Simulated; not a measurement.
# NaH₂ (doublet): the correlation ladder, aug-cc-pVTZ

Aim: climb from Hartree-Fock through coupled cluster for NaH₂ (doublet) at one geometry and basis, and see what each rung misses.

Method: aug-cc-pVTZ, core rule «outside noble gas», up to 5 orbitals frozen; program: unnamed code, Gaussian basis.

The runs, in order: UHF; CCSD(T) on ROHF; CCSD(T) on UHF; BCCD(T) on ROHF; CCSDT on ROHF; CCSDT on UHF; Full CI.

18 further runs of the same task are left out: 6 for a known fault of the program, 5 that didn't finish, 7 set aside as unsound or not needed. Runs told in other sessions of the task aren't counted.

## (1) The geometry

The geometry is a PBE0/def2-TZVPD stationary point (not a proven minimum) of the parent state, kept for this charge and spin.

3 atoms, charge 0, spin multiplicity 2.

Atoms are counted from 1 here; the program's logs count them from 0.

Bond lengths: Na1–H2 2.066 Å, Na1–H3 2.066 Å. Angles: H2–Na1–H3 180.0°.

Coordinates:

```xyz
3
charge 0, multiplicity 2
Na    0.00000    0.00000    0.00000
H     0.00000    0.00000   -2.06576
H     0.00000    0.00000    2.06576
```

In the tables R marks a restricted open-shell determinant and U an unrestricted one; energies count from the table's Hartree-Fock row.

## (2) UHF

File in.yaml:

```yaml
crystal:
  periodic: [false, false, false]
  atoms:
    - {symbol: Na, position_ang: [0.000000, 0.000000, 0.000000]}
    - {symbol: H, position_ang: [0.000000, 0.000000, -2.065760]}
    - {symbol: H, position_ang: [0.000000, 0.000000, 2.065760]}
basis:
  gaussian: {orbitals: aug-cc-pVTZ}
magnetization: {spin_polarized: true, initial_magnetization: 1}
hamiltonian: {xc: hf}
output: {orbitals: {seedname: orbitals}}
```

Launch:

```
$ dft run in.yaml --threads 1 --pin off --events-out ev --progress --plain --max-ram 2393MiB
```

Standard output:

```text
Functional definition: HF
  name "HF"
  cite "Fock, Z. Phys. 61, 126 (1930) doi:10.1007/BF01340294"
  parent pbe
  exchange = exact_x
  correlation = 0
514 factors; their error is unknown
mean field evaluation 1: about -4431.5980 eV, gradient 3.8e0 eV
mean field evaluation 2: about -4431.9493 eV, gradient 2.2e0 eV
mean field evaluation 4: about -4432.1921 eV, gradient 2.3e-1 eV
mean field evaluation 8: about -4432.3704 eV, gradient 1.9e-4 eV
mean field evaluation 16: about -4432.3704 eV, gradient 1.5e-6 eV
mean field evaluation 32: about -4430.3380 eV, gradient 8.9e0 eV
mean field evaluation 64: about -4431.5700 eV, gradient 1.1e0 eV
mean field -4432.37042252 eV, -162.8866086589 hartree, gradient 1.5e-6 eV, S^2 1.034133; 3 other end points of the search recorded, 0 dependent functions left out
reference -4432.37042252 eV, -162.8866086589 hartree; 7, 6 occupied and 89, 90 virtual orbitals, 514 factors
Total energy: -4432.37042252 eV, -162.8866086589 hartree
```

Run time: 1.1 s. Hardware: 1 thread of AMD EPYC 7B13, shared host.

From the report: ⟨S²⟩ of the determinant 1.034 (pure doublet: 0.75).

## (3) CCSD(T) on ROHF

Changes to in.yaml since step 2:

```diff
@@ -8,4 +8,4 @@
   gaussian: {orbitals: aug-cc-pVTZ}
-magnetization: {spin_polarized: true, initial_magnetization: 1}
-hamiltonian: {xc: hf}
-output: {orbitals: {seedname: orbitals}}
+magnetization: {spin_polarized: false, initial_magnetization: 1}
+correlation: {method: ccsd_t, electrons: outside_noble_gas}
+output: {forces: true}
```

Same command.

Standard output:

```text
Functional definition: HF
  name "HF"
  cite "Fock, Z. Phys. 61, 126 (1930) doi:10.1007/BF01340294"
  parent pbe
  exchange = exact_x
  correlation = 0
516 factors; integrals over basis functions are off by at most 1.1e-3 eV
mean field evaluation 1: about -4431.5561 eV, gradient 2.7e0 eV
mean field evaluation 2: about -4431.5607 eV, gradient 2.7e0 eV
mean field evaluation 4: about -4431.6507 eV, gradient 1.0e-1 eV
mean field evaluation 8: about -4431.6509 eV, gradient 2.2e-6 eV
mean field evaluation 16: about -4432.3012 eV, gradient 9.4e-3 eV
mean field evaluation 32: about -4431.6509 eV, gradient 5.2e-5 eV
mean field evaluation 64: about -4430.3901 eV, gradient 1.0e1 eV
mean field evaluation 96: about -4431.6509 eV, gradient 2.9e-4 eV
mean field -4432.30124997 eV, -162.8840666145 hartree, gradient 2.1e-6 eV, S^2 0.750000; 7 other end points of the search recorded, 0 dependent functions left out
mean field evaluation 128: about -4432.2440 eV, gradient 7.1e-1 eV
determinant -4432.30124997 eV, -162.8840666145 hartree, with singles and doubles -4433.43377700 eV, -162.9256862154 hartree
determinant -4431.65086513 eV, -162.8601654128 hartree, with singles and doubles -4433.56805569 eV, -162.9306208662 hartree
determinant -4431.07879392 eV, -162.8391421834 hartree, with singles and doubles -4432.87194205 eV, -162.9050391618 hartree
determinant -4432.30124997 eV, -162.8840666145 hartree, with singles and doubles -4433.41773917 eV, -162.9250968362 hartree
determinant -4431.65086513 eV, -162.8601654128 hartree, with singles and doubles -4433.49019548 eV, -162.9277595563 hartree
determinant -4432.30124997 eV, -162.8840666145 hartree, with singles and doubles -4433.46255952 eV, -162.9267439535 hartree
determinant -4431.65086513 eV, -162.8601654128 hartree, with singles and doubles -4433.50211159 eV, -162.9281974654 hartree
mean field evaluation 160: about -4431.5769 eV, gradient 2.7e0 eV
5 core orbitals not correlated: weight in the atoms' cores, before any rotation towards them, 1.000 or more for the frozen orbitals, at most 0.000 for the correlated occupied ones
reference -4431.65086513 eV, -162.8601654128 hartree; 2, 1 occupied and 89, 90 virtual orbitals, 516 factors
second order -1.17857565 eV of doubles, -0.24378443 eV of singles
cycle   1  -1.34210622 eV  change   -3.7e-1 eV  update   7.1e-2
cycle   2  -1.78376970 eV  change   -4.4e-1 eV  update   4.4e-2
cycle   3  -1.80471835 eV  change   -2.1e-2 eV  update   1.5e-2
cycle   4  -1.86292265 eV  change   -5.8e-2 eV  update   8.9e-3
cycle   5  -1.83933018 eV  change    2.4e-2 eV  update   4.5e-3
cycle   6  -1.85370265 eV  change   -1.4e-2 eV  update   2.9e-3
cycle   7  -1.85268037 eV  change    1.0e-3 eV  update   1.7e-3
cycle   8  -1.85032169 eV  change    2.4e-3 eV  update   8.0e-4
cycle   9  -1.85214625 eV  change   -1.8e-3 eV  update   3.2e-4
cycle  10  -1.85105803 eV  change    1.1e-3 eV  update   1.6e-4
cycle  11  -1.85121619 eV  change   -1.6e-4 eV  update   6.9e-5
cycle  12  -1.85125436 eV  change   -3.8e-5 eV  update   3.7e-5
cycle  13  -1.85124801 eV  change    6.3e-6 eV  update   1.5e-5
cycle  14  -1.85124703 eV  change    9.9e-7 eV  update   7.7e-6
cycle  15  -1.85124764 eV  change   -6.2e-7 eV  update   3.4e-6
cycle  16  -1.85124656 eV  change    1.1e-6 eV  update   1.7e-6
cycle  17  -1.85124597 eV  change    5.9e-7 eV  update   7.5e-7
cycle  18  -1.85124557 eV  change    4.0e-7 eV  update   3.0e-7
cycle  19  -1.85124563 eV  change   -5.8e-8 eV  update   1.3e-7
cycle  20  -1.85124571 eV  change   -8.2e-8 eV  update   6.2e-8
cycle  21  -1.85124585 eV  change   -1.4e-7 eV  update   7.8e-8
perturbative correction -0.03266701 eV, -0.0012004905 hartree
WARN: these amplitudes may be one of several solutions (largest doubles amplitude 0.12, level shift 8.88 eV)
the calculation of the forces begins
Total energy: -4433.53477800 eV, -162.9293979335 hartree
Atom 0 at     0.000000     0.000000     0.000000 Å, force    -0.000000    -0.000000     0.000000 eV/Å
Atom 1 at     0.000000     0.000000    -2.065760 Å, force     0.000000    -0.000000     0.025394 eV/Å
Atom 2 at     0.000000     0.000000     2.065760 Å, force     0.000000     0.000000    -0.025394 eV/Å
Dipole moment:     0.000000    -0.000000     0.000000 e Å
```

Wall time 36 s (1 thread of AMD EPYC 7B13, shared host); peak memory 1.1 GiB.

From the report: correlation -1.8839 eV; T1 0.069; largest double amplitude 0.12. The report flags that the cluster equations may have other roots.

## (4) CCSD(T) on UHF

Changes to in.yaml since step 3:

```diff
@@ -8,3 +8,3 @@
   gaussian: {orbitals: aug-cc-pVTZ}
-magnetization: {spin_polarized: false, initial_magnetization: 1}
+magnetization: {spin_polarized: true, initial_magnetization: 1}
 correlation: {method: ccsd_t, electrons: outside_noble_gas}
```

Same command.

Standard output:

```text
Functional definition: HF
  name "HF"
  cite "Fock, Z. Phys. 61, 126 (1930) doi:10.1007/BF01340294"
  parent pbe
  exchange = exact_x
  correlation = 0
516 factors; integrals over basis functions are off by at most 1.1e-3 eV
mean field evaluation 1: about -4431.7691 eV, gradient 3.8e0 eV
mean field evaluation 2: about -4431.7735 eV, gradient 3.8e0 eV
mean field evaluation 4: about -4432.3057 eV, gradient 1.1e0 eV
mean field evaluation 8: about -4432.3708 eV, gradient 6.2e-3 eV
mean field evaluation 16: about -4432.3706 eV, gradient 4.8e-2 eV
mean field evaluation 32: about -4432.3700 eV, gradient 4.6e-2 eV
mean field evaluation 64: about -4431.1853 eV, gradient 7.7e0 eV
mean field evaluation 96: about -4431.3985 eV, gradient 3.6e-4 eV
mean field evaluation 128: about -4427.8058 eV, gradient 1.3e-2 eV
mean field evaluation 160: about -4428.5533 eV, gradient 2.3e0 eV
mean field -4432.37075531 eV, -162.8866208890 hartree, gradient 8.9e-6 eV, S^2 1.034134; 8 other end points of the search recorded, 0 dependent functions left out
determinant -4432.37075531 eV, -162.8866208890 hartree, with singles and doubles -4433.51991481 eV, -162.9288517216 hartree
determinant -4431.39854725 eV, -162.8508929016 hartree, with singles and doubles -4432.88936533 eV, -162.9056794555 hartree
determinant -4429.40616279 eV, -162.7776741231 hartree, with singles and doubles -4429.54638973 eV, -162.7828273684 hartree
5 core orbitals not correlated: weight in the atoms' cores, before any rotation towards them, 1.000 or more for the frozen orbitals, at most 0.000 for the correlated occupied ones
reference -4432.37075531 eV, -162.8866208890 hartree; 2, 1 occupied and 89, 90 virtual orbitals, 516 factors
second order -0.62815242 eV of doubles, -0.00000000 eV of singles
cycle   1  -0.73815046 eV  change   -1.7e-1 eV  update   6.1e-2
cycle   2  -0.99648060 eV  change   -2.6e-1 eV  update   4.8e-2
cycle   3  -1.09674507 eV  change   -1.0e-1 eV  update   2.7e-2
cycle   4  -1.14066323 eV  change   -4.4e-2 eV  update   1.1e-2
cycle   5  -1.14915961 eV  change   -8.5e-3 eV  update   6.1e-3
cycle   6  -1.15843519 eV  change   -9.3e-3 eV  update   3.0e-3
cycle   7  -1.15942805 eV  change   -9.9e-4 eV  update   1.2e-3
cycle   8  -1.15993520 eV  change   -5.1e-4 eV  update   5.0e-4
cycle   9  -1.15979901 eV  change    1.4e-4 eV  update   2.4e-4
cycle  10  -1.15968364 eV  change    1.2e-4 eV  update   8.9e-5
cycle  11  -1.15970842 eV  change   -2.5e-5 eV  update   3.4e-5
cycle  12  -1.15971633 eV  change   -7.9e-6 eV  update   1.7e-5
cycle  13  -1.15971949 eV  change   -3.2e-6 eV  update   7.2e-6
cycle  14  -1.15972113 eV  change   -1.6e-6 eV  update   2.8e-6
cycle  15  -1.15972365 eV  change   -2.5e-6 eV  update   1.3e-6
cycle  16  -1.15972494 eV  change   -1.3e-6 eV  update   4.6e-7
cycle  17  -1.15972515 eV  change   -2.1e-7 eV  update   1.5e-7
cycle  18  -1.15972523 eV  change   -8.2e-8 eV  update   5.9e-8
cycle  19  -1.15972526 eV  change   -2.9e-8 eV  update   3.9e-8
cycle  20  -1.15972514 eV  change    1.2e-7 eV  update   9.6e-8
cycle  21  -1.15972491 eV  change    2.3e-7 eV  update   6.2e-8
cycle  22  -1.15972479 eV  change    1.2e-7 eV  update   2.8e-8
perturbative correction -0.00893594 eV, -0.0003283897 hartree
WARN: these amplitudes may be one of several solutions (largest doubles amplitude 0.11, level shift 2.60 eV)
the calculation of the forces begins
Total energy: -4433.53941605 eV, -162.9295683787 hartree
Atom 0 at     0.000000     0.000000     0.000000 Å, force     0.000000     0.000000     0.000000 eV/Å
Atom 1 at     0.000000     0.000000    -2.065760 Å, force     0.000000    -0.000000     0.023018 eV/Å
Atom 2 at     0.000000     0.000000     2.065760 Å, force    -0.000000    -0.000000    -0.023018 eV/Å
Dipole moment:     0.000000     0.000000    -0.000000 e Å
```

Run time: 31 s. Hardware: 1 thread of AMD EPYC 7B13, shared host; peak memory 1.1 GiB.

From the report: ⟨S²⟩ of the determinant 1.034 (pure doublet: 0.75); correlation -1.1687 eV; T1 0.092; largest double amplitude 0.11. The report flags that the cluster equations may have other roots.

## (5) BCCD(T) on ROHF

Changes to in.yaml since step 4:

```diff
@@ -8,4 +8,3 @@
   gaussian: {orbitals: aug-cc-pVTZ}
-magnetization: {spin_polarized: true, initial_magnetization: 1}
-correlation: {method: ccsd_t, electrons: outside_noble_gas}
-output: {forces: true}
+magnetization: {spin_polarized: false, initial_magnetization: 1}
+correlation: {method: bccd_t, electrons: outside_noble_gas}
```

Same command.

Standard output:

```text
Functional definition: HF
  name "HF"
  cite "Fock, Z. Phys. 61, 126 (1930) doi:10.1007/BF01340294"
  parent pbe
  exchange = exact_x
  correlation = 0
516 factors; integrals over basis functions are off by at most 1.1e-3 eV
mean field evaluation 1: about -4431.5561 eV, gradient 2.7e0 eV
mean field evaluation 2: about -4431.5607 eV, gradient 2.7e0 eV
mean field evaluation 4: about -4431.6507 eV, gradient 1.0e-1 eV
mean field evaluation 8: about -4431.6509 eV, gradient 2.2e-6 eV
mean field evaluation 16: about -4432.3012 eV, gradient 9.4e-3 eV
mean field evaluation 32: about -4431.6509 eV, gradient 5.2e-5 eV
mean field evaluation 64: about -4430.3901 eV, gradient 1.0e1 eV
mean field evaluation 96: about -4431.6509 eV, gradient 2.9e-4 eV
mean field -4432.30124997 eV, -162.8840666145 hartree, gradient 2.1e-6 eV, S^2 0.750000; 7 other end points of the search recorded, 0 dependent functions left out
mean field evaluation 128: about -4432.2440 eV, gradient 7.1e-1 eV
determinant -4432.30124997 eV, -162.8840666145 hartree, with singles and doubles -4433.43377700 eV, -162.9256862154 hartree
determinant -4431.65086513 eV, -162.8601654128 hartree, with singles and doubles -4433.56805569 eV, -162.9306208662 hartree
determinant -4431.07879392 eV, -162.8391421834 hartree, with singles and doubles -4432.87194205 eV, -162.9050391618 hartree
determinant -4432.30124997 eV, -162.8840666145 hartree, with singles and doubles -4433.41773917 eV, -162.9250968362 hartree
determinant -4431.65086513 eV, -162.8601654128 hartree, with singles and doubles -4433.49019548 eV, -162.9277595563 hartree
determinant -4432.30124997 eV, -162.8840666145 hartree, with singles and doubles -4433.46255952 eV, -162.9267439535 hartree
determinant -4431.65086513 eV, -162.8601654128 hartree, with singles and doubles -4433.50211159 eV, -162.9281974654 hartree
mean field evaluation 160: about -4431.5769 eV, gradient 2.7e0 eV
5 core orbitals not correlated: weight in the atoms' cores, before any rotation towards them, 1.000 or more for the frozen orbitals, at most 0.000 for the correlated occupied ones
reference -4431.65086513 eV, -162.8601654128 hartree; 2, 1 occupied and 89, 90 virtual orbitals, 516 factors
second order -1.17857565 eV of doubles, -0.24378443 eV of singles
cycle   1  -1.87042110 eV  change   -1.9e-2 eV  update   6.3e-3
cycle   2  -1.86904841 eV  change    1.4e-3 eV  update   3.6e-3
cycle   3  -1.86780612 eV  change    1.2e-3 eV  update   1.9e-3
cycle   4  -1.86510423 eV  change    2.7e-3 eV  update   1.2e-3
cycle   5  -1.86292645 eV  change    2.2e-3 eV  update   6.3e-4
cycle   6  -1.86248717 eV  change    4.4e-4 eV  update   3.1e-4
cycle   7  -1.86254242 eV  change   -5.5e-5 eV  update   1.8e-4
cycle   8  -1.86253644 eV  change    6.0e-6 eV  update   9.5e-5
cycle   9  -1.86245352 eV  change    8.3e-5 eV  update   4.5e-5
cycle  10  -1.86242737 eV  change    2.6e-5 eV  update   1.8e-5
cycle  11  -1.86242386 eV  change    3.5e-6 eV  update   6.8e-6
cycle  12  -1.86242406 eV  change   -2.0e-7 eV  update   3.2e-6
cycle  13  -1.86242529 eV  change   -1.2e-6 eV  update   1.6e-6
cycle  14  -1.86242569 eV  change   -4.0e-7 eV  update   7.9e-7
cycle  15  -1.86242572 eV  change   -3.2e-8 eV  update   2.9e-7
perturbative correction -0.02201148 eV, -0.0008089071 hartree
WARN: these amplitudes may be one of several solutions (largest doubles amplitude 0.11, level shift 8.88 eV)
Total energy: -4433.53530234 eV, -162.9294172027 hartree
```

Wall time 17 s (1 thread of AMD EPYC 7B13, shared host); peak memory 0.7 GiB.

From the report: correlation -1.8844 eV; largest double amplitude 0.11. The report flags that the cluster equations may have other roots.

## (6) CCSDT on ROHF

Changes to in.yaml since step 5:

```diff
@@ -9,2 +9,2 @@
 magnetization: {spin_polarized: false, initial_magnetization: 1}
-correlation: {method: bccd_t, electrons: outside_noble_gas}
+correlation: {method: ccsdt, electrons: outside_noble_gas}
```

Same command.

Standard output:

```text
Functional definition: HF
  name "HF"
  cite "Fock, Z. Phys. 61, 126 (1930) doi:10.1007/BF01340294"
  parent pbe
  exchange = exact_x
  correlation = 0
1015 factors; integrals over basis functions are off by at most 2.0e-7 eV
mean field evaluation 1: about -4431.5563 eV, gradient 2.7e0 eV
mean field evaluation 2: about -4431.5608 eV, gradient 2.7e0 eV
mean field evaluation 4: about -4431.6507 eV, gradient 1.0e-1 eV
mean field evaluation 8: about -4431.6509 eV, gradient 2.4e-2 eV
mean field evaluation 16: about -4431.6509 eV, gradient 6.0e-5 eV
mean field evaluation 32: about -4431.6458 eV, gradient 6.6e-1 eV
mean field evaluation 64: about -4431.8271 eV, gradient 4.6e0 eV
mean field evaluation 96: about -4431.0697 eV, gradient 1.1e-1 eV
mean field -4432.30126241 eV, -162.8840670719 hartree, gradient 2.1e-6 eV, S^2 0.750000; 7 other end points of the search recorded, 0 dependent functions left out
mean field evaluation 128: about -4432.0235 eV, gradient 3.4e0 eV
mean field evaluation 160: about -4432.3597 eV, gradient 2.9e-1 eV
determinant -4432.30126241 eV, -162.8840670719 hartree, with singles and doubles -4433.43379363 eV, -162.9256868267 hartree
determinant -4431.65087663 eV, -162.8601658353 hartree, with singles and doubles -4433.56807279 eV, -162.9306214948 hartree
determinant -4431.07880687 eV, -162.8391426594 hartree, with singles and doubles -4432.87195385 eV, -162.9050395956 hartree
determinant -4432.30126241 eV, -162.8840670719 hartree, with singles and doubles -4433.41774342 eV, -162.9250969923 hartree
determinant -4431.65087663 eV, -162.8601658353 hartree, with singles and doubles -4433.49020797 eV, -162.9277600152 hartree
determinant -4432.30126241 eV, -162.8840670719 hartree, with singles and doubles -4433.46257221 eV, -162.9267444197 hartree
determinant -4431.65087663 eV, -162.8601658353 hartree, with singles and doubles -4433.50212445 eV, -162.9281979378 hartree
mean field evaluation 192: about -4431.6509 eV, gradient 2.7e-6 eV
5 core orbitals not correlated: weight in the atoms' cores, before any rotation towards them, 1.000 or more for the frozen orbitals, at most 0.000 for the correlated occupied ones
reference -4431.65087663 eV, -162.8601658353 hartree; 2, 1 occupied and 89, 90 virtual orbitals, 1015 factors
second order -1.17858297 eV of doubles, -0.24378435 eV of singles
cycle   1  -1.34210720 eV  change   -3.7e-1 eV  update   7.1e-2
cycle   2  -1.80576723 eV  change   -4.6e-1 eV  update   4.5e-2
cycle   3  -1.83897821 eV  change   -3.3e-2 eV  update   1.5e-2
cycle   4  -1.90441005 eV  change   -6.5e-2 eV  update   8.7e-3
cycle   5  -1.88020713 eV  change    2.4e-2 eV  update   4.7e-3
cycle   6  -1.89316348 eV  change   -1.3e-2 eV  update   3.0e-3
cycle   7  -1.89430361 eV  change   -1.1e-3 eV  update   1.6e-3
cycle   8  -1.89170413 eV  change    2.6e-3 eV  update   8.0e-4
cycle   9  -1.89412573 eV  change   -2.4e-3 eV  update   3.3e-4
cycle  10  -1.89282199 eV  change    1.3e-3 eV  update   1.7e-4
cycle  11  -1.89305062 eV  change   -2.3e-4 eV  update   7.6e-5
cycle  12  -1.89309161 eV  change   -4.1e-5 eV  update   4.2e-5
cycle  13  -1.89307931 eV  change    1.2e-5 eV  update   1.8e-5
cycle  14  -1.89307808 eV  change    1.2e-6 eV  update   9.2e-6
cycle  15  -1.89307756 eV  change    5.2e-7 eV  update   3.7e-6
cycle  16  -1.89307512 eV  change    2.4e-6 eV  update   1.9e-6
cycle  17  -1.89307466 eV  change    4.5e-7 eV  update   8.8e-7
cycle  18  -1.89307475 eV  change   -8.2e-8 eV  update   3.6e-7
cycle  19  -1.89307444 eV  change    3.0e-7 eV  update   1.4e-7
cycle  20  -1.89307451 eV  change   -6.3e-8 eV  update   6.0e-8
cycle  21  -1.89307457 eV  change   -6.8e-8 eV  update   2.9e-8
WARN: these amplitudes may be one of several solutions (largest doubles amplitude 0.12, level shift 8.88 eV)
Total energy: -4433.54395120 eV, -162.9297350427 hartree
```

Run time: 80 s. Hardware: 1 thread of AMD EPYC 7B13, shared host; peak memory 1.4 GiB.

From the report: correlation -1.8931 eV; T1 0.070; largest double amplitude 0.12. The report flags that the cluster equations may have other roots.

(Part 1 of 2 ends here.)
